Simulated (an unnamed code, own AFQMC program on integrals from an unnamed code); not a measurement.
# CO (singlet): AFQMC on the coupled-cluster ladder as a free ligand, def2-SVP

How near does AFQMC come to the top of the ladder for CO (singlet)?

Program: unnamed code, Gaussian basis, and an in-house AFQMC program on its integrals; all values are calculated. Level of theory: def2-SVP, frozen cores. These are calculated values, not measurements.

The runs, in order: PBE (unrestricted); r2SCAN (unrestricted); PBE0 (unrestricted); B3LYP (unrestricted); wB97M-V (unrestricted); B2PLYP (unrestricted); CCSD(T) on RHF; CCSDT(Q) on RHF; CCSDTQ on RHF; Phaseless AFQMC, CISD trial on RHF; Phaseless AFQMC, single-determinant trial on RHF; Free-projection AFQMC, CISD trial on RHF; UHF.

### Step 1. The system

The geometry is a PBE0/def2-SVP stationary point (not a proven minimum).

2 atoms, charge 0, spin multiplicity 1.

Atoms are counted from 1 here; the program's logs count them from 0.

Bond lengths: O1–C2 1.128 Å.

As a file:

```xyz
2
CO
O     2.29004   -1.75797   -0.51100
C     1.41131   -1.08393   -0.29641
```

### Step 2. PBE (unrestricted)

Input file in.yaml:

```yaml
crystal:
  periodic: [false, false, false]
  atoms:
    - {symbol: O, position_ang: [2.290039, -1.757966, -0.511004]}
    - {symbol: C, position_ang: [1.411311, -1.083934, -0.296406]}
basis:
  gaussian: {orbitals: def2-SVP}
magnetization: {spin_polarized: true, initial_magnetization: 0}
hamiltonian: {xc: {name: PBE}}
output: {orbitals: {seedname: orbitals}}
```

Started as:

```console
dft run in.yaml --threads 1 --pin off --events-out ev --progress --plain --max-ram 8192MiB --backend cpu
```

The log of the run:

```text
Functional definition: PBE
  name "PBE"
  cite "Perdew, Burke & Ernzerhof, Phys. Rev. Lett. 77, 3865 (1996) doi:10.1103/PhysRevLett.77.3865"
  parent pbe
  parameter kappa = 0.804
  parameter beta = 0.06672455060314922
  exchange = pbe_x(kappa = kappa, mu = beta*pi^2/3)
  correlation = pbe_c(beta = beta)
301 factors; their error is unknown
mean field evaluation 1: about -3076.1512 eV, gradient 2.0e1 eV
mean field evaluation 2: about -3070.6303 eV, gradient 4.5e1 eV
mean field evaluation 4: about -3077.5903 eV, gradient 4.1e-1 eV
mean field evaluation 8: about -3077.5812 eV, gradient 7.4e-3 eV
mean field -3077.58122053 eV, -113.0990237948 hartree, gradient 2.8e-5 eV, S^2 0.000000; 0 other end points of the search recorded, 0 dependent functions left out
reference -3077.58123327 eV, -113.0990242631 hartree; 7, 7 occupied and 21, 21 virtual orbitals, 301 factors
Total energy: -3077.58123327 eV, -113.0990242631 hartree
```

Run time: 0.37 s. Hardware: 1 thread, shared host.

From the report: ⟨S²⟩ of the determinant 0.000 (pure singlet: 0.00).

### Step 3. r2SCAN (unrestricted)

Changes to in.yaml since step 2:

```diff
@@ -8,3 +8,2 @@
 magnetization: {spin_polarized: true, initial_magnetization: 0}
-hamiltonian: {xc: {name: PBE}}
-output: {orbitals: {seedname: orbitals}}
+hamiltonian: {xc: {name: r2SCAN}}
```

Same command.

The log of the run:

```text
Functional definition: r2SCAN
  name "r2SCAN"
  cite "Furness, Kaplan, Ning, Perdew & Sun, J. Phys. Chem. Lett. 11, 8208 (2020) doi:10.1021/acs.jpclett.0c02405"
  cite "Furness, Kaplan, Ning, Perdew & Sun, J. Phys. Chem. Lett. 11, 9248 (2020) doi:10.1021/acs.jpclett.0c03077"
  parent r2scan
  parameter k0 = 0.174
  parameter k1 = 0.065
  parameter a1 = 4.9479
  exchange = r2scan_x(k0 = k0, k1 = k1, a1 = a1)
  correlation = r2scan_c
301 factors; their error is unknown
mean field evaluation 1: about -3078.0420 eV, gradient 1.9e1 eV
mean field evaluation 2: about -3073.3128 eV, gradient 4.1e1 eV
mean field evaluation 4: about -3079.2646 eV, gradient 3.2e-1 eV
mean field evaluation 8: about -3079.2583 eV, gradient 4.2e-2 eV
mean field -3079.25828099 eV, -113.1606546300 hartree, gradient 1.5e-5 eV, S^2 0.000000; 0 other end points of the search recorded, 0 dependent functions left out
reference -3079.25828485 eV, -113.1606547720 hartree; 7, 7 occupied and 21, 21 virtual orbitals, 301 factors
Total energy: -3079.25828485 eV, -113.1606547720 hartree
```

It took 0.73 s on 1 thread, shared host.

From the report: ⟨S²⟩ of the determinant 0.000 (pure singlet: 0.00).

### Step 4. PBE0 (unrestricted)

Changes to in.yaml since step 3:

```diff
@@ -8,2 +8,3 @@
 magnetization: {spin_polarized: true, initial_magnetization: 0}
-hamiltonian: {xc: {name: r2SCAN}}
+hamiltonian: {xc: {name: PBE0}}
+output: {orbitals: {seedname: orbitals}}
```

Same command.

The log of the run:

```text
Functional definition: PBE0
  name "PBE0"
  cite "Adamo & Barone, J. Chem. Phys. 110, 6158 (1999) doi:10.1063/1.478522"
  cite "Perdew, Burke & Ernzerhof, Phys. Rev. Lett. 77, 3865 (1996) doi:10.1103/PhysRevLett.77.3865"
  parent pbe
  parameter a = 0.25
  parameter kappa = 0.804
  parameter beta = 0.06672455060314922
  exchange = (1 - a)*pbe_x(kappa = kappa, mu = beta*pi^2/3) + a*exact_x
  correlation = pbe_c(beta = beta)
274 factors; integrals over basis functions are off by at most 9.9e-4 eV
mean field evaluation 1: about -3076.3582 eV, gradient 1.8e1 eV
mean field evaluation 2: about -3073.2565 eV, gradient 3.5e1 eV
mean field evaluation 4: about -3077.4992 eV, gradient 2.6e-1 eV
mean field evaluation 8: about -3077.5013 eV, gradient 4.0e-3 eV
mean field -3077.50133725 eV, -113.0960881386 hartree, gradient 1.0e-5 eV, S^2 0.000000; 0 other end points of the search recorded, 0 dependent functions left out
reference -3077.50134683 eV, -113.0960884906 hartree; 7, 7 occupied and 21, 21 virtual orbitals, 274 factors
Total energy: -3077.50134683 eV, -113.0960884906 hartree
```

Wall time 0.4 s (1 thread, shared host).

From the report: ⟨S²⟩ of the determinant 0.000 (pure singlet: 0.00).

### Step 5. B3LYP (unrestricted)

Changes to in.yaml since step 4:

```diff
@@ -8,3 +8,2 @@
 magnetization: {spin_polarized: true, initial_magnetization: 0}
-hamiltonian: {xc: {name: PBE0}}
-output: {orbitals: {seedname: orbitals}}
+hamiltonian: {xc: {name: B3LYP}}
```

Same command.

The log of the run, cut to the lines that bear on the results:

```text
Functional definition: B3LYP
  name "B3LYP"
  cite "Stephens, Devlin, Chabalowski & Frisch, J. Phys. Chem. 98, 11623 (1994) doi:10.1021/j100096a001"
  cite "Becke, Phys. Rev. A 38, 3098 (1988) doi:10.1103/PhysRevA.38.3098"
  cite "Lee, Yang & Parr, Phys. Rev. B 37, 785 (1988) doi:10.1103/PhysRevB.37.785"
  cite "Vosko, Wilk & Nusair, Can. J. Phys. 58, 1200 (1980) doi:10.1139/p80-159"
[...]
274 factors; integrals over basis functions are off by at most 9.9e-4 eV
[...]
mean field -3081.00911038 eV, -113.2249964236 hartree, gradient 1.6e-5 eV, S^2 0.000000; 0 other end points of the search recorded, 0 dependent functions left out
reference -3081.00921708 eV, -113.2250003448 hartree; 7, 7 occupied and 21, 21 virtual orbitals, 274 factors
Total energy: -3081.00921708 eV, -113.2250003448 hartree
```

Wall time 0.43 s (1 thread, shared host).

From the report: ⟨S²⟩ of the determinant 0.000 (pure singlet: 0.00).

### Step 6. wB97M-V (unrestricted)

Changes to in.yaml since step 5:

```diff
@@ -8,2 +8,3 @@
 magnetization: {spin_polarized: true, initial_magnetization: 0}
-hamiltonian: {xc: {name: B3LYP}}
+hamiltonian: {xc: {name: wB97M-V}}
+output: {orbitals: {seedname: orbitals}}
```

Same command.

The log of the run, cut to the lines that bear on the results:

```text
Functional definition: wB97M-V
  name "wB97M-V"
  cite "Mardirossian & Head-Gordon, J. Chem. Phys. 144, 214110 (2016) doi:10.1063/1.4952647"
  cite "Becke, J. Chem. Phys. 107, 8554 (1997) doi:10.1063/1.475007"
  cite "Vydrov & Van Voorhis, J. Chem. Phys. 133, 244103 (2010) doi:10.1063/1.3521275"
  # Of w^i u^j: cxij and so on, Table III.
[...]
  gx(w, u) = 1 - cx + cx01*u + cx10*w
  gss(w, u) = css00 + css04*u^4 + css10*w + css20*w^2 + css43*w^4*u^3
  gos(w, u) = cos00 + cos10*w + (cos20 + cos21*u)*w^2 + (cos60 + cos61*u)*w^6
[...]
      + integral(e_c_pw_mod_opposite_spin*gos(b97_w_opposite, b97_u_opposite)) + vv10(b, c)
274 factors; integrals over basis functions are off by at most 9.9e-4 eV
52 factors; integrals over basis functions are off by at most 2.8e-5 eV
[...]
mean field -3080.31922721 eV, -113.1996436846 hartree, gradient 6.4e-6 eV, S^2 0.000000; 0 other end points of the search recorded, 0 dependent functions left out
reference -3080.31924364 eV, -113.1996442884 hartree; 7, 7 occupied and 21, 21 virtual orbitals, 274 factors
Total energy: -3080.31924364 eV, -113.1996442884 hartree
```

It took 1.1 s on 1 thread, shared host.

From the report: ⟨S²⟩ of the determinant 0.000 (pure singlet: 0.00).

### Step 7. B2PLYP (unrestricted)

Changes to in.yaml since step 6:

```diff
@@ -8,3 +8,3 @@
 magnetization: {spin_polarized: true, initial_magnetization: 0}
-hamiltonian: {xc: {name: wB97M-V}}
-output: {orbitals: {seedname: orbitals}}
+hamiltonian: {xc: {name: B2PLYP}}
+correlation: {electrons: outside_noble_gas}
```

Same command.

The log of the run, cut to the lines that bear on the results:

```text
Functional definition: B2PLYP
  name "B2PLYP"
  cite "Grimme, J. Chem. Phys. 124, 034108 (2006) doi:10.1063/1.2148954"
  cite "Becke, Phys. Rev. A 38, 3098 (1988) doi:10.1103/PhysRevA.38.3098"
  cite "Lee, Yang & Parr, Phys. Rev. B 37, 785 (1988) doi:10.1103/PhysRevB.37.785"
[...]
274 factors; integrals over basis functions are off by at most 9.9e-4 eV
[...]
mean field -3075.79722610 eV, -113.0334632088 hartree, gradient 5.5e-6 eV, S^2 0.000000; 0 other end points of the search recorded, 0 dependent functions left out
2 core orbitals not correlated: weight in the atoms' cores, before any rotation towards them, 1.000 or more for the frozen orbitals, at most 0.000 for the correlated occupied ones
reference -3075.79729412 eV, -113.0334657087 hartree; 5, 5 occupied and 21, 21 virtual orbitals, 274 factors
second order -9.79462125 eV of doubles, -0.00000000 eV of singles
Total energy: -3078.44184186 eV, -113.1306510454 hartree
```

Run time: 0.45 s. Hardware: 1 thread, shared host.

From the report: ⟨S²⟩ of the determinant 0.000 (pure singlet: 0.00).

### Step 8. CCSD(T) on RHF

Input file in.yaml:

```yaml
crystal:
  periodic: [false, false, false]
  atoms:
    - {symbol: O, position_ang: [2.290039, -1.757966, -0.511004]}
    - {symbol: C, position_ang: [1.411311, -1.083934, -0.296406]}
basis:
  gaussian: {orbitals: def2-SVP}
magnetization: {spin_polarized: false}
correlation: {method: ccsd_t, electrons: outside_noble_gas, hamiltonian_folder: ham}
```

Started as:

```console
dft run in.yaml --threads 1 --pin off --events-out ev --progress --plain --max-ram 24576MiB --backend cuda --devices 0, --max-vram 18GiB
```

The log of the run, cut to the lines that bear on the results:

```text
Functional definition: HF
  name "HF"
  cite "Fock, Z. Phys. 61, 126 (1930) doi:10.1007/BF01340294"
  parent pbe
[...]
274 factors; integrals over basis functions are off by at most 9.9e-4 eV
[...]
mean field -3065.25211975 eV, -112.6459376984 hartree, gradient 9.5e-7 eV, S^2 0.000000; 0 other end points of the search recorded, 0 dependent functions left out
2 core orbitals not correlated: weight in the atoms' cores, before any rotation towards them, 1.000 or more for the frozen orbitals, at most 0.000 for the correlated occupied ones
reference -3065.25211975 eV, -112.6459376984 hartree; 5, 5 occupied and 21, 21 virtual orbitals, 274 factors
second order -7.81045561 eV of doubles, -0.00000000 eV of singles
cycle   1  -7.62603692 eV  change    1.8e-1 eV  update   9.4e-2
[...]
cycle   8  -7.99616996 eV  change    8.9e-6 eV  update   8.1e-6
perturbative correction -0.29521906 eV, -0.0108491005 hartree
Total energy: -3073.54350878 eV, -112.9506406250 hartree
```

It took 8 s on 1 × H100 (card shared with other runs) with 1 thread, shared host.

From the report: correlation -8.2914 eV; T1 0.020; largest double amplitude 0.08.

This run also writes the integrals to the folder ham.

### Step 9. CCSDT(Q) on RHF

Changes to in.yaml since step 8:

```diff
@@ -8,2 +8,2 @@
 magnetization: {spin_polarized: false}
-correlation: {method: ccsd_t, electrons: outside_noble_gas, hamiltonian_folder: ham}
+correlation: {method: ccsdt_q, electrons: outside_noble_gas}
```

The command is unchanged.

The log of the run, cut to the lines that bear on the results:

```text
Functional definition: HF
  name "HF"
  cite "Fock, Z. Phys. 61, 126 (1930) doi:10.1007/BF01340294"
  parent pbe
[...]
464 factors; integrals over basis functions are off by at most 1.5e-7 eV
[...]
mean field -3065.25214634 eV, -112.6459386754 hartree, gradient 2.8e-6 eV, S^2 0.000000; 0 other end points of the search recorded, 0 dependent functions left out
2 core orbitals not correlated: weight in the atoms' cores, before any rotation towards them, 1.000 or more for the frozen orbitals, at most 0.000 for the correlated occupied ones
reference -3065.25214634 eV, -112.6459386754 hartree; 5, 5 occupied and 21, 21 virtual orbitals, 464 factors
second order -7.81049004 eV of doubles, -0.00000000 eV of singles
cycle   1  -7.62605623 eV  change    1.8e-1 eV  update   1.1e-1
[...]
cycle  13  -8.30510879 eV  change   -1.0e-7 eV  update   2.6e-7
perturbative correction -0.02928080 eV, -0.0010760496 hartree
Total energy: -3073.58653592 eV, -112.9522218434 hartree
```

Run time: 20 s. Hardware: 1 × H100 (card shared with other runs) with 1 thread, shared host.

From the report: correlation -8.3344 eV; T1 0.018; largest double amplitude 0.09.

[end of part 1 of 2]

Hardware for the timed runs behind this: one thread (processor not recorded), plus one NVIDIA H100 GPU for 3 of the runs. Some GPUs were shared, and the unnamed code was a development build.
